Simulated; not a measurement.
Enthalpy of formation at 298 K of organics with nitrogen, in kcal/mol, species as SMILES. Set-up: UHF or UKS for open shells; no dispersion term unless named; no spin-orbit coupling; non-relativistic. Ab initio and DFT rows: single points at B3LYP-D3(BJ) geometries, with unscaled harmonic terms from B3LYP/6-31G* at its own minima, enthalpies of formation by atomisation with measured atoms.

Measured values: Active Thermochemical Tables 1.112 (ions: stationary electron), as tabulated in the package chemicals; CRC Handbook, as tabulated in the package chemicals; G2/97 table in ASE (Curtiss et al.); they hold spin-orbit and core effects, anharmonicity and other conformers. For [C-]#[N+]C (enthalpy of formation at 298 K) the tabulated value and CCSD(T)/CBS(cc-pVTZ,cc-pVQZ) part by 5.8 kcal/mol: another conformer or state, missing terms or a fault of the table's entry are possible.

The rows were drawn at random among computed neutral closed-shell members with both values; the withheld row is one of them. Species whose geometry shows other bonds than their SMILES are left out. No case is left out for the size of its miss. Left out are saddle points of the reference geometry, anions that the best level run finds unbound, excited spin states, species near biochemistry, cases with under five habitual levels, runs that failed or whose electronic state is in doubt, and table entries that another table contradicts. Sets whose x spans too little for a line are not fitted. A multiple bond counts once.

```tsv
species	bonds (x)	B3LYP/STO-3G	measured	second minus first (y)
CN (CH5N)	6	-85.2	-5.0	80.2
[C-]#[N+]C	5	-7.5	39.1	46.6
N(C)(C)C [N,N-dimethylmethanamine]	12	-210.7	-5.7	205.0
c1ccncc1	11	-102.1	33.6	135.7
CC#N [acetonitrile]	5	-36.5	18.0	54.5
C1CN1	8	-67.5	30.2	97.7
```

Task: Fit the last column to a straight line in the number of bonds, and use it to estimate the measured value for CCN, which has 9 bonds and -148.9 kcal/mol at B3LYP/STO-3G.

Result: Means: x 7.833, y 103.283. Sums about the means: Sxx 46.833, Sxy 866.68. Slope b = Sxy/Sxx = 18.51, intercept a = mean y - b·mean x = -41.71; the rows scatter about the line by 15.89 (root mean square). Correction a + b·9 = 124.88 kcal/mol. Prediction for CCN: -24.0 kcal/mol. The measured value is -11.3 kcal/mol, so the fit misses by -12.7 kcal/mol, against -137.6 kcal/mol without it. The fit is meant for species like these alone.
